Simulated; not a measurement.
### Question
PtS2 (CdI2 type, space group No. 164) is relaxed with r²SCAN+D4 (plane waves, PAW). What lattice parameters of the conventional cell result?

### Answer
a = 3.551 Å, c = 5.203 Å.

### Question
Give the free coordinates with the occupied sites.

### Answer
In one choice of origin and axes:

| atom | site | symmetry | x | y | z |
|---|---|---|---|---|---|
| Pt | 1a | -3m. | 0.0000 | 0.0000 | 0.0000 |
| S | 2d | 3m. | 0.3333 | 0.6667 | 0.2356 |

### Question
Is it a metal or does it have a gap at this level?

### Answer
A gap of 0.87 eV, indirect.

Measured, for comparison: gap (eV) 0.70 [bulk, cited; temperature not stated; as given in Two-dimensional noble-metal chalcogenides and phosphochalcogenides, Angew. Chem. Int. Ed. (2020), anie201914886, PMC7463173] against 0.87; a (Å) 3.542 [temperature not stated; as given in Torbjörn Björkman, The Journal of Chemical Physics (2014), arXiv:1406.2436] against 3.551; c (Å) 5.036 [temperature not stated; as given in Torbjörn Björkman, The Journal of Chemical Physics (2014), arXiv:1406.2436] against 5.203. The calculation is for a static lattice.

Space group P-3m1 (CdI2 type). The r²SCAN+D4 relaxation kept the symmetry of its start; phonons on a q-mesh show no instability. The run is not spin-polarised. Scalar-relativistic: spin–orbit coupling is off unless named, which matters more the heavier the elements.

Potentials: the later of the program's two PAW sets.
